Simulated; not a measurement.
# SiN+ (triplet): correlated methods under varied settings at distance Si1–N2 = 2.177 Å

What do other methods and options give for SiN+ (triplet) at this geometry, and how long do they take?

Computed with an electronic-structure code, Gaussian basis. Level: the settings change from run to run.

19 further runs of the same task are left out: 4 for a known fault of the program, 13 that didn't finish, 2 set aside as unsound or not needed. Runs told in other sessions of the task aren't counted.

## Step 1: The system

The geometry derives from a PBE0/def2-TZVP stationary point (not a proven minimum). One bond is set to the value named and the two fragments are kept rigid.

2 atoms, charge 1, spin multiplicity 3.

Atoms are counted from 1 here; the program's logs count them from 0.

No contacts short enough for the rule that draws bonds.

## Step 2: CASSCF(6,5)/def2-mTZVP

Input file in.yaml:

```yaml
crystal:
  periodic: [false, false, false]
  atoms:
    - {symbol: Si, position_ang: [0.000000, 0.000000, 0.000000]}
    - {symbol: N, position_ang: [0.000000, 0.000000, 2.177000]}
basis:
  gaussian: {orbitals: def2-mTZVP}
total_charge: 1
magnetization: {spin_polarized: false, initial_magnetization: 2}
correlation: {active_space: {window: {electrons: 6, orbitals: 5}}}
```

Run with:

```console
dft run in.yaml --threads 1 --pin off --events-out ev --progress --plain --max-ram 2393MiB
```

The log of the run:

```text
Functional definition: HF
  name "HF"
  cite "Fock, Z. Phys. 61, 126 (1930) doi:10.1007/BF01340294"
  parent pbe
  exchange = exact_x
  correlation = 0
334 factors; integrals over basis functions are off by at most 8.4e-4 eV
mean field evaluation 1: about -9319.2534 eV, gradient 4.8e1 eV
mean field evaluation 2: about -9319.2552 eV, gradient 4.8e1 eV
mean field evaluation 4: about -9328.9610 eV, gradient 1.4e1 eV
mean field evaluation 8: about -9330.3894 eV, gradient 3.9e-1 eV
mean field evaluation 16: about -9330.3969 eV, gradient 4.7e-6 eV
mean field evaluation 32: about -9321.1447 eV, gradient 8.8e-3 eV
mean field evaluation 64: about -9332.1280 eV, gradient 6.6e-1 eV
mean field evaluation 96: about -9331.4259 eV, gradient 9.8e0 eV
mean field evaluation 128: about -9266.6038 eV, gradient 9.5e1 eV
mean field -9332.13800547 eV, -342.9497461507 hartree, gradient 1.8e-6 eV, S^2 2.000000; 9 other end points of the search recorded, 0 dependent functions left out
reference -9332.13800547 eV, -342.9497461507 hartree; 11, 9 occupied and 30, 32 virtual orbitals, 334 factors
state -9333.25036369 eV, -342.9906245613 hartree
Total energy: -9333.25036369 eV, -342.9906245613 hartree
```

Run time: 1.8 s. Hardware: 1 thread of Arm Neoverse V1, shared host.

From the report: 100 determinants; active occupations 2.00, 1.88, 1.00, 1.00, 0.12.

## Step 3: CISD/6-31G

Input file in.yaml:

```yaml
crystal:
  periodic: [false, false, false]
  atoms:
    - {symbol: Si, position_ang: [0.000000, 0.000000, 0.000000]}
    - {symbol: N, position_ang: [0.000000, 0.000000, 2.177000]}
basis:
  gaussian: {orbitals: 6-31G}
total_charge: 1
magnetization: {spin_polarized: false, initial_magnetization: 2}
correlation: {active_space: {ras: {orbitals: [3, 2, 11], electrons: 8, max_holes: 2, max_particles: 2}, fixed_orbitals: true}}
accuracy: high
```

Launched as before.

The log of the run:

```text
Functional definition: HF
  name "HF"
  cite "Fock, Z. Phys. 61, 126 (1930) doi:10.1007/BF01340294"
  parent pbe
  exchange = exact_x
  correlation = 0
459 factors; integrals over basis functions are off by at most 3.5e-9 eV
mean field evaluation 1: about -9318.5963 eV, gradient 4.4e1 eV
mean field evaluation 2: about -9318.6570 eV, gradient 4.4e1 eV
mean field evaluation 4: about -9327.8485 eV, gradient 1.3e1 eV
mean field evaluation 8: about -9329.0151 eV, gradient 6.0e-1 eV
mean field evaluation 16: about -9329.0494 eV, gradient 2.9e-6 eV
mean field evaluation 32: about -9329.0494 eV, gradient 5.9e-7 eV
mean field evaluation 64: about -9329.0494 eV, gradient 1.3e-4 eV
mean field evaluation 96: about -9327.2717 eV, gradient 7.0e0 eV
mean field evaluation 128: about -9325.5187 eV, gradient 2.7e-1 eV
mean field evaluation 160: about -9328.9558 eV, gradient 2.2e0 eV
mean field -9330.70014542 eV, -342.8969057684 hartree, gradient 1.9e-8 eV, S^2 2.000000; 10 other end points of the search recorded, 0 dependent functions left out
reference -9330.70014542 eV, -342.8969057684 hartree; 11, 9 occupied and 11, 13 virtual orbitals, 459 factors
state -9333.96807758 eV, -343.0170000604 hartree
Total energy: -9333.96807758 eV, -343.0170000604 hartree
```

Run time: 0.93 s. Hardware: 1 thread of Arm Neoverse V1, shared host.

From the report: 2,750 determinants.

## Step 4: CISDT/6-31G

Input file in.yaml:

```yaml
crystal:
  periodic: [false, false, false]
  atoms:
    - {symbol: Si, position_ang: [0.000000, 0.000000, 0.000000]}
    - {symbol: N, position_ang: [0.000000, 0.000000, 2.177000]}
basis:
  gaussian: {orbitals: 6-31G}
total_charge: 1
magnetization: {spin_polarized: false, initial_magnetization: 2}
correlation: {active_space: {ras: {orbitals: [3, 2, 11], electrons: 8, max_holes: 3, max_particles: 3}, fixed_orbitals: true}}
```

Launched as before.

The log of the run:

```text
Functional definition: HF
  name "HF"
  cite "Fock, Z. Phys. 61, 126 (1930) doi:10.1007/BF01340294"
  parent pbe
  exchange = exact_x
  correlation = 0
272 factors; integrals over basis functions are off by at most 1.6e-4 eV
mean field evaluation 1: about -9318.5994 eV, gradient 4.4e1 eV
mean field evaluation 2: about -9318.6590 eV, gradient 4.4e1 eV
mean field evaluation 4: about -9327.8476 eV, gradient 1.3e1 eV
mean field evaluation 8: about -9329.0177 eV, gradient 6.1e-1 eV
mean field evaluation 16: about -9329.0494 eV, gradient 2.7e-6 eV
mean field evaluation 32: about -9330.7001 eV, gradient 1.3e-6 eV
mean field evaluation 64: about -9329.0492 eV, gradient 2.2e-1 eV
mean field evaluation 96: about -9327.9093 eV, gradient 3.3e-1 eV
mean field evaluation 128: about -9329.8112 eV, gradient 3.3e0 eV
mean field -9330.70011588 eV, -342.8969046829 hartree, gradient 1.7e-6 eV, S^2 2.000000; 10 other end points of the search recorded, 0 dependent functions left out
reference -9330.70011588 eV, -342.8969046829 hartree; 11, 9 occupied and 11, 13 virtual orbitals, 272 factors
state -9334.10568872 eV, -343.0220571765 hartree
Total energy: -9334.10568872 eV, -343.0220571765 hartree
```

It took 1.4 s on 1 thread of Arm Neoverse V1, shared host.

From the report: 28,360 determinants.

## Step 5: CCSD(T)/cc-pVTZ

Input file in.yaml:

```yaml
crystal:
  periodic: [false, false, false]
  atoms:
    - {symbol: Si, position_ang: [0.000000, 0.000000, 0.000000]}
    - {symbol: N, position_ang: [0.000000, 0.000000, 2.177000]}
basis:
  gaussian: {orbitals: cc-pVTZ}
total_charge: 1
magnetization: {spin_polarized: true, initial_magnetization: 2}
hamiltonian: {xc: {name: B3LYP}}
correlation: {method: ccsd_t, electrons: outside_noble_gas}
scf: {lower_state_search: full}
```

Same command.

The log of the run:

```text
Functional definition: B3LYP
  name "B3LYP"
  cite "Stephens, Devlin, Chabalowski & Frisch, J. Phys. Chem. 98, 11623 (1994) doi:10.1021/j100096a001"
  cite "Becke, Phys. Rev. A 38, 3098 (1988) doi:10.1103/PhysRevA.38.3098"
  cite "Lee, Yang & Parr, Phys. Rev. B 37, 785 (1988) doi:10.1103/PhysRevB.37.785"
  cite "Vosko, Wilk & Nusair, Can. J. Phys. 58, 1200 (1980) doi:10.1139/p80-159"
  parameter a0 = 0.2
  parameter ax = 0.72
  parameter ac = 0.81
  exchange = (1 - a0 - ax)*slater_x + ax*b88_x + a0*exact_x
  correlation = (1 - ac)*vwn_rpa_c + ac*lyp_c
385 factors; integrals over basis functions are off by at most 1.6e-3 eV
mean field evaluation 1: about -9324.0938 eV, gradient 7.0e1 eV
mean field evaluation 2: about -9324.1602 eV, gradient 7.0e1 eV
mean field evaluation 4: about -9342.0900 eV, gradient 3.6e1 eV
mean field evaluation 8: about -9353.6175 eV, gradient 1.0e0 eV
mean field evaluation 16: about -9353.7498 eV, gradient 5.7e-2 eV
mean field evaluation 32: about -9354.4739 eV, gradient 3.9e-2 eV
mean field evaluation 64: about -9353.9039 eV, gradient 4.8e0 eV
mean field evaluation 96: about -9318.7539 eV, gradient 3.6e1 eV
mean field evaluation 128: about -9353.3713 eV, gradient 5.7e-1 eV
mean field -9354.47392681 eV, -343.7705761200 hartree, gradient 2.3e-6 eV, S^2 2.019283; 6 other end points of the search recorded, 0 dependent functions left out
6 core orbitals not correlated: weight in the atoms' cores, before any rotation towards them, 1.000 or more for the frozen orbitals, at most 0.000 for the correlated occupied ones
reference -9332.05747391 eV, -342.9467866703 hartree; 5, 3 occupied and 53, 55 virtual orbitals, 385 factors
second order -5.84415747 eV of doubles, -0.36965126 eV of singles
cycle   1  -6.19941102 eV  change    4.2e-3 eV  update   1.2e-1
cycle   2  -6.46855874 eV  change   -2.7e-1 eV  update   5.8e-2
cycle   3  -6.60041367 eV  change   -1.3e-1 eV  update   1.9e-2
cycle   4  -6.60449330 eV  change   -4.1e-3 eV  update   6.3e-3
cycle   5  -6.60838460 eV  change   -3.9e-3 eV  update   3.8e-3
cycle   6  -6.61064189 eV  change   -2.3e-3 eV  update   2.1e-3
cycle   7  -6.61151603 eV  change   -8.7e-4 eV  update   9.8e-4
cycle   8  -6.61208953 eV  change   -5.7e-4 eV  update   4.6e-4
cycle   9  -6.61207086 eV  change    1.9e-5 eV  update   2.6e-4
cycle  10  -6.61191889 eV  change    1.5e-4 eV  update   1.3e-4
cycle  11  -6.61196315 eV  change   -4.4e-5 eV  update   5.1e-5
cycle  12  -6.61191976 eV  change    4.3e-5 eV  update   2.2e-5
cycle  13  -6.61194023 eV  change   -2.0e-5 eV  update   1.0e-5
cycle  14  -6.61194237 eV  change   -2.1e-6 eV  update   5.2e-6
perturbative correction -0.34194872 eV, -0.0125663837 hartree
Total energy: -9339.01136499 eV, -343.2023374543 hartree
```

Wall time 7 s (1 thread of Arm Neoverse V1, shared host).

From the report: ⟨S²⟩ of the determinant 2.019 (pure triplet: 2.00); correlation -6.9539 eV; T1 0.021; largest double amplitude 0.11. The orbitals are Kohn-Sham ones, so correlation energy and T1 don't compare with those on Hartree-Fock orbitals.

## Step 6: NEVPT2(8,6)/6-31++G**

Input file in.yaml:

```yaml
crystal:
  periodic: [false, false, false]
  atoms:
    - {symbol: Si, position_ang: [0.000000, 0.000000, 0.000000]}
    - {symbol: N, position_ang: [0.000000, 0.000000, 2.177000]}
basis:
  gaussian: {orbitals: "6-31++G**"}
total_charge: 1
magnetization: {spin_polarized: false, initial_magnetization: 2}
correlation: {method: sc_nevpt2, electrons: outside_noble_gas, active_space: {window: {electrons: 8, orbitals: 6}}}
```

Same command.

The log of the run:

```text
Functional definition: HF
  name "HF"
  cite "Fock, Z. Phys. 61, 126 (1930) doi:10.1007/BF01340294"
  parent pbe
  exchange = exact_x
  correlation = 0
362 factors; integrals over basis functions are off by at most 6.6e-4 eV
mean field evaluation 1: about -9318.3821 eV, gradient 4.8e1 eV
mean field evaluation 2: about -9318.4331 eV, gradient 4.7e1 eV
mean field evaluation 4: about -9328.1396 eV, gradient 1.3e1 eV
mean field evaluation 8: about -9329.4957 eV, gradient 1.4e0 eV
mean field evaluation 16: about -9329.5423 eV, gradient 1.7e-4 eV
mean field evaluation 32: about -9331.2871 eV, gradient 1.8e-5 eV
mean field evaluation 64: about -9320.4093 eV, gradient 1.6e0 eV
mean field evaluation 96: about -9329.5412 eV, gradient 8.2e-2 eV
mean field evaluation 128: about -9328.3129 eV, gradient 3.3e-1 eV
mean field evaluation 160: about -9329.4408 eV, gradient 2.8e0 eV
mean field -9331.28711647 eV, -342.9184765568 hartree, gradient 1.9e-6 eV, S^2 2.000000; 8 other end points of the search recorded, 0 dependent functions left out
reference -9331.28711647 eV, -342.9184765568 hartree; 11, 9 occupied and 31, 33 virtual orbitals, 362 factors
state -9332.40244274 eV, -342.9594640410 hartree
state -9332.40244274 eV, -342.9594640410 hartree; corrected -9335.71063585 eV, -343.0810378957 hartree
state -9331.78939681 eV, -342.9369350188 hartree
state -9331.78939681 eV, -342.9369350188 hartree; corrected -9335.26696792 eV, -343.0647333997 hartree
state -9332.40244274 eV, -342.9594640410 hartree; corrected -9335.71063585 eV, -343.0810378957 hartree
Total energy: -9335.71063585 eV, -343.0810378957 hartree
```

Run time: 1.8 s. Hardware: 1 thread of Arm Neoverse V1, shared host.

From the report: 44 determinants; active occupations 2.00, 2.00, 1.89, 1.00, 1.00, 0.12.

## Step 7: BCCD on UHF/6-31G

Input file in.yaml:

```yaml
crystal:
  periodic: [false, false, false]
  atoms:
    - {symbol: Si, position_ang: [0.000000, 0.000000, 0.000000]}
    - {symbol: N, position_ang: [0.000000, 0.000000, 2.177000]}
basis:
  gaussian: {orbitals: 6-31G}
total_charge: 1
magnetization: {spin_polarized: true, initial_magnetization: 2}
correlation: {method: bccd, electrons: outside_noble_gas}
```

The command is unchanged.

The log of the run:

```text
Functional definition: HF
  name "HF"
  cite "Fock, Z. Phys. 61, 126 (1930) doi:10.1007/BF01340294"
  parent pbe
  exchange = exact_x
  correlation = 0
272 factors; integrals over basis functions are off by at most 1.6e-4 eV
mean field evaluation 1: about -9318.8902 eV, gradient 3.7e1 eV
mean field evaluation 2: about -9318.9698 eV, gradient 3.6e1 eV
mean field evaluation 4: about -9328.4945 eV, gradient 7.0e0 eV
mean field evaluation 8: about -9329.1297 eV, gradient 2.6e0 eV
mean field evaluation 16: about -9331.5775 eV, gradient 3.2e-1 eV
mean field evaluation 32: about -9331.5796 eV, gradient 2.1e-6 eV
mean field evaluation 64: about -9329.0594 eV, gradient 8.7e-6 eV
mean field evaluation 96: about -9331.5796 eV, gradient 2.6e-6 eV
mean field evaluation 128: about -9331.5794 eV, gradient 8.2e-2 eV
mean field evaluation 160: about -9327.6316 eV, gradient 1.2e1 eV
mean field evaluation 192: about -9329.5506 eV, gradient 3.4e0 eV
mean field evaluation 224: about -9329.8046 eV, gradient 4.8e-2 eV
mean field evaluation 256: about -9330.8418 eV, gradient 1.7e0 eV
mean field evaluation 288: about -9331.2302 eV, gradient 2.4e-2 eV
mean field evaluation 320: about -9329.8048 eV, gradient 9.3e-3 eV
mean field evaluation 352: about -9328.8415 eV, gradient 6.1e0 eV
mean field evaluation 384: about -9329.4573 eV, gradient 2.3e-2 eV
mean field evaluation 416: about -9327.9315 eV, gradient 7.9e-1 eV
mean field evaluation 448: about -9326.8462 eV, gradient 1.4e1 eV
mean field evaluation 480: about -9323.4454 eV, gradient 1.2e1 eV
mean field evaluation 512: about -9329.4087 eV, gradient 6.9e-1 eV
mean field evaluation 544: about -9331.5796 eV, gradient 1.5e-2 eV
mean field evaluation 576: about -9326.8565 eV, gradient 4.6e0 eV
mean field evaluation 608: about -9329.8048 eV, gradient 1.1e-3 eV
mean field evaluation 640: about -9330.9918 eV, gradient 1.3e0 eV
mean field evaluation 672: about -9327.4269 eV, gradient 2.5e-1 eV
mean field evaluation 704: about -9328.2247 eV, gradient 3.1e-1 eV
mean field evaluation 736: about -9328.2608 eV, gradient 3.9e-1 eV
mean field evaluation 768: about -9328.2150 eV, gradient 3.8e-1 eV
mean field evaluation 800: about -9327.7439 eV, gradient 3.9e0 eV
mean field evaluation 832: about -9328.2401 eV, gradient 3.2e-1 eV
mean field evaluation 864: about -9328.1380 eV, gradient 1.2e0 eV
mean field evaluation 896: about -9325.6144 eV, gradient 3.2e-2 eV
mean field evaluation 928: about -9326.9123 eV, gradient 2.1e0 eV
mean field evaluation 960: about -9318.6773 eV, gradient 1.5e1 eV
mean field -9331.57957682 eV, -342.9292242764 hartree, gradient 4.1e-6 eV, S^2 2.955183; 15 other end points of the search recorded, 0 dependent functions left out
determinant -9331.57957682 eV, -342.9292242764 hartree, with singles and doubles -9333.75410189 eV, -343.0091365988 hartree
determinant -9331.23018302 eV, -342.9163842911 hartree, with singles and doubles -9334.18112257 eV, -343.0248293191 hartree
determinant -9329.80481111 eV, -342.8640028396 hartree, with singles and doubles -9333.09550570 eV, -342.9849336352 hartree
determinant -9329.45733456 eV, -342.8512333118 hartree, with singles and doubles -9332.05004464 eV, -342.9465136500 hartree
determinant -9329.41959003 eV, -342.8498462260 hartree, with singles and doubles -9332.13832553 eV, -342.9497579126 hartree
determinant -9331.57957682 eV, -342.9292242764 hartree, with singles and doubles -9333.81971747 eV, -343.0115479268 hartree
determinant -9331.23018302 eV, -342.9163842911 hartree, with singles and doubles -9334.19870826 eV, -343.0254755813 hartree
mean field evaluation 992: about -9331.2301 eV, gradient 6.5e-3 eV
6 core orbitals not correlated: weight in the atoms' cores, before any rotation towards them, 1.000 or more for the frozen orbitals, at most 0.000 for the correlated occupied ones
reference -9331.23018302 eV, -342.9163842911 hartree; 5, 3 occupied and 11, 13 virtual orbitals, 272 factors
second order -1.84471064 eV of doubles, -0.00000000 eV of singles
cycle   1  -2.96001980 eV  change    8.5e-3 eV  update   5.0e-2
cycle   2  -2.95504505 eV  change    5.0e-3 eV  update   2.0e-2
cycle   3  -2.92474730 eV  change    3.0e-2 eV  update   1.2e-2
cycle   4  -2.91242230 eV  change    1.2e-2 eV  update   6.6e-3
cycle   5  -2.91092250 eV  change    1.5e-3 eV  update   3.2e-3
cycle   6  -2.91069497 eV  change    2.3e-4 eV  update   1.4e-3
cycle   7  -2.91057797 eV  change    1.2e-4 eV  update   5.3e-4
cycle   8  -2.91054587 eV  change    3.2e-5 eV  update   2.3e-4
cycle   9  -2.91053218 eV  change    1.4e-5 eV  update   1.3e-4
cycle  10  -2.91056330 eV  change   -3.1e-5 eV  update   8.3e-5
cycle  11  -2.91060516 eV  change   -4.2e-5 eV  update   4.9e-5
cycle  12  -2.91064097 eV  change   -3.6e-5 eV  update   2.5e-5
cycle  13  -2.91066774 eV  change   -2.7e-5 eV  update   1.3e-5
cycle  14  -2.91068128 eV  change   -1.4e-5 eV  update   7.0e-6
cycle  15  -2.91068725 eV  change   -6.0e-6 eV  update   2.9e-6
WARN: the results are in doubt because among natural orbitals full CI differs from the method by -0.147 eV
Total energy: -9334.14087028 eV, -343.0233500747 hartree
In doubt: among natural orbitals full CI differs from the method by -0.147 eV
```

It took 2 s on 1 thread of Arm Neoverse V1, shared host.

From the report: ⟨S²⟩ of the determinant 2.426 (pure triplet: 2.00); correlation -2.9107 eV; largest double amplitude 0.14. Mind the lines of doubt at the end of the log.

(Continued in part 2 of 2.)
